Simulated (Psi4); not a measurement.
# C2H7N (dimethylamine) at SVWN5/cc-pVDZ

Aim: the vertical singlet–triplet gap of C2H7N (dimethylamine) at SVWN5/cc-pVDZ, from 2 runs. 

The results are computed with Psi4 1.11.

1 further run of the same task is left out (set aside as unsound or not needed).

**What was measured.**

NIST CCCBDB quotes, for the gas: dipole moment 1.03 D.

The results are compared with them further down.

## Step 1: The structure to begin with

C2H7N: 10 atoms, total charge 0, spin state singlet. SMILES: `CNC`. The shape is that of a PBE0-D4/def2-TZVP optimisation.

Bond lengths: C1–N2 1.445 Å, N2–C3 1.445 Å, C1–H4 1.092 Å, C1–H5 1.094 Å, C1–H6 1.104 Å, N2–H7 1.011 Å, C3–H8 1.094 Å, C3–H9 1.092 Å, C3–H10 1.104 Å. Some angles: C1–N2–C3 112.8°, C1–N2–H7 109.8°, C3–N2–H7 109.8°, N2–C1–H4 110.0°, N2–C1–H5 109.4°, N2–C1–H6 114.0°, N2–C3–H8 109.4°, N2–C3–H9 110.0°, N2–C3–H10 114.0°, H4–C1–H5 107.5°.

## Step 2: A single-point energy at SVWN5/cc-pVDZ

Contents of input.in:

```
memory 1600 mb

molecule {
  0 1
  C     -1.61892837     0.76968545    -1.41502692
  N     -0.86908504    -0.32956824     0.96848464
  C      1.78730297    -0.95223299     1.05541204
  H     -3.61051073     1.30485589    -1.34926445
  H     -1.39972014    -0.63268031    -2.91868200
  H     -0.50720249     2.44738430    -1.96323647
  H     -1.30221027     0.86341587     2.39730656
  H      2.18886977    -2.44681739    -0.31577324
  H      2.28165532    -1.67373043     2.92435118
  H      3.04945105     0.64949887     0.61642866
  units bohr
  symmetry c1
  no_reorient
  no_com
}

set globals {
  basis cc-pVDZ
  reference rks
  puream true
  e_convergence 1e-09
  d_convergence 1e-08
  scf_type pk
  dft_radial_points 99
  dft_spherical_points 590
}

result, w = energy("scf", dft_functional={"name": "SVWN5", "x_functionals": {"LDA_X": {}}, "c_functionals": {"LDA_C_VWN": {}}}, return_wfn=True)
oeprop(w, "QUADRUPOLE", "MULLIKEN_CHARGES", "DIPOLE", title="SCF")
print_variables()
```

The run is started by

```bash
psi4 input.in input.out -n 1
```

input.out:

```text
[...]
  Running in c1 symmetry.
[...]
  Nuclear repulsion =   84.520059226604715
[...]
  Multiplicity = 1
[...]
  Nalpha       = 13
  Nbeta        = 13
[...]
    Number of basis functions: 77
[...]
   @RKS iter   1:  -133.44259553209076    8.92158e-02   1.23983e-02 DIIS/ADIIS
[...]
   @RKS iter  11:  -133.92929966238185   -1.98952e-12   5.79646e-09 DIIS
[...]
    Orbital Energies [Eh]
    ---------------------
    Doubly Occupied:
       1A    -13.839497     2A     -9.786888     3A     -9.786884
       4A     -0.814754     5A     -0.626498     6A     -0.556838
       7A     -0.437854     8A     -0.389380     9A     -0.389139
      10A     -0.333919    11A     -0.315459    12A     -0.313371
      13A     -0.170308
[...]
  @RKS Final Energy:  -133.92929966238185
   => Energetics <=
    Nuclear Repulsion Energy =             84.5200592266047153
    One-Electron Energy =                -348.2860006631428291
    Two-Electron Energy =                 148.9645406652842325
    DFT Exchange-Correlation Energy =     -19.1278988911279626
    Empirical Dispersion Energy =           0.0000000000000000
    VV10 Nonlocal Energy =                  0.0000000000000000
    Total Energy =                       -133.9292996623818510
[...]
 Multipole Moments:
 ------------------------------------------------------------------------------------
     Multipole            Electronic (a.u.)      Nuclear  (a.u.)        Total (a.u.)
 ------------------------------------------------------------------------------------
 L = 1.  Multiply by 2.5417464519 to convert [e a0] to [Debye]
 Dipole X            :          4.4662456           -4.3730152            0.0932304
 Dipole Y            :          3.1869123           -2.8903361            0.2965762
 Dipole Z            :         -3.9346702            4.0128334            0.0781632
 Magnitude           :                                                    0.3205602
 L = 2.  Multiply by 1.3450342976 to convert [e a0^2] to [Debye ang]
 Quadrupole XX       :        -92.0021490           76.4237112          -15.5784378
 Quadrupole XY       :         27.8473783          -29.0683218           -1.2209435
[...]
  Mulliken Charges: (a.u.)
   Center  Symbol    Alpha    Beta     Spin     Total
       1     C     3.05386  3.05386  0.00000 -0.10771
       2     N     3.59733  3.59733  0.00000 -0.19465
       3     C     3.05387  3.05387  0.00000 -0.10774
       4     H     0.47073  0.47073  0.00000  0.05854
       5     H     0.46748  0.46748  0.00000  0.06505
       6     H     0.48492  0.48492  0.00000  0.03016
       7     H     0.44870  0.44870  0.00000  0.10260
       8     H     0.46748  0.46748  0.00000  0.06505
       9     H     0.47073  0.47073  0.00000  0.05855
      10     H     0.48492  0.48492  0.00000  0.03016
[...]
```

Wall time 15 s (1 thread of Intel Xeon Platinum 8259CL at 2.50GHz (Skylake/Cascade Lake), shared host); peak memory 0.64 GiB.

## Step 3: The triplet: energy and gradient at USVWN5/cc-pVDZ

Contents of calc.in:

```
memory 1600 mb

molecule {
  0 3
  C     -0.856700     0.407300    -0.748800
  N     -0.459900    -0.174400     0.512500
  C      0.945800    -0.503900     0.558500
  H     -1.910600     0.690500    -0.714000
  H     -0.740700    -0.334800    -1.544500
  H     -0.268400     1.295100    -1.038900
  H     -0.689100     0.456900     1.268600
  H      1.158300    -1.294800    -0.167100
  H      1.207400    -0.885700     1.547500
  H      1.613700     0.343700     0.326200
  units angstrom
  symmetry c1
}

set globals {
  basis                cc-pVDZ
  reference            uks
  puream               true
  e_convergence        1e-09
  d_convergence        1e-08
  scf_type             pk
  dft_radial_points    99
  dft_spherical_points 590
  maxiter              200
}

e, wfn = gradient('scf', dft_functional={"name": "SVWN5", "x_functionals": {"LDA_X": {}}, "c_functionals": {"LDA_C_VWN": {}}}, return_wfn=True)
```

The run is started by

```bash
psi4 -i calc.in -o calc.out -n 1
```

calc.out:

```text
[...]
  Running in c1 symmetry.
[...]
  Nuclear repulsion =   84.520059176913307
[...]
  Multiplicity = 3
[...]
  Nalpha       = 14
  Nbeta        = 12
[...]
    Number of basis functions: 77
[...]
   @UKS iter   1:  -133.22020189571259    3.11609e-01   1.19979e-02 ADIIS/DIIS
[...]
   @UKS iter  14:  -133.71113586228469   -1.13687e-12   2.30909e-09 DIIS
[...]
   @S^2 Observed:                2.001838697E+00
[...]
  @UKS Final Energy:  -133.71113586228469
   => Energetics <=
    Nuclear Repulsion Energy =             84.5200591769133069
    One-Electron Energy =                -346.6786910215109856
    Two-Electron Energy =                 147.4529193306995865
    DFT Exchange-Correlation Energy =     -19.0054233483866035
    Empirical Dispersion Energy =           0.0000000000000000
    VV10 Nonlocal Energy =                  0.0000000000000000
    Total Energy =                       -133.7111358622846922
[...]
 Multipole Moments:
 ------------------------------------------------------------------------------------
     Multipole            Electronic (a.u.)      Nuclear  (a.u.)        Total (a.u.)
 ------------------------------------------------------------------------------------
 L = 1.  Multiply by 2.5417464519 to convert [e a0] to [Debye]
 Dipole X            :         -0.8464773            1.0762554            0.2297781
 Dipole Y            :         -1.0753669            0.7389930           -0.3363739
 Dipole Z            :          0.4170698           -0.9685735           -0.5515037
 Magnitude           :                                                    0.6856396
[...]
  -Total Gradient:
     Atom            X                  Y                   Z
    ------   -----------------  -----------------  -----------------
       1        0.022013878170     0.034833460551    -0.003674975175
       2       -0.065746703713    -0.013490285183     0.081248779434
       3        0.020046322469     0.035813249508    -0.005170596722
       4        0.018412232957    -0.008198368823    -0.008633634476
       5       -0.007890255150     0.010433800853     0.009933677817
       6       -0.015228639916    -0.012361555148    -0.008504875537
       7        0.027684209089    -0.034182653509    -0.061993829826
       8       -0.001209619165     0.007074749063     0.014815552274
       9        0.000136468530     0.001027028614    -0.021848266491
      10        0.001780873125    -0.020949911935     0.003829532745
[...]
```

Run time: 35 s. Hardware: 1 thread of Intel Xeon Platinum 8259CL at 2.50GHz (Skylake/Cascade Lake), shared host; peak memory 0.64 GiB.

## Step 4: Results

At SVWN5/cc-pVDZ:

| quantity | value |
| --- | --- |
| singlet: total energy | -133.92930 Eh |
| singlet: dipole moment | 0.81 D |
| singlet: HOMO energy | -4.63 eV |
| singlet: LUMO energy | 0.93 eV |
| singlet: HOMO–LUMO gap | 5.56 eV |
| triplet: total energy | -133.71114 Eh |
| triplet: dipole moment | 1.74 D |
| triplet: HOMO energy (highest over α and β) | -0.15 eV |
| triplet: ⟨S²⟩ | 2.002 |
| triplet: largest force on an atom | 5.419 eV/Å |
| vertical energy of the triplet above the singlet | 5.937 eV |

At this shape the triplet lies 5.94 eV (573 kJ/mol) above the singlet. At SVWN5/cc-pVDZ: Experiment gives 1.03 D for the dipole moment (NIST CCCBDB), so the computed value is 0.22 D (21 %) too low.
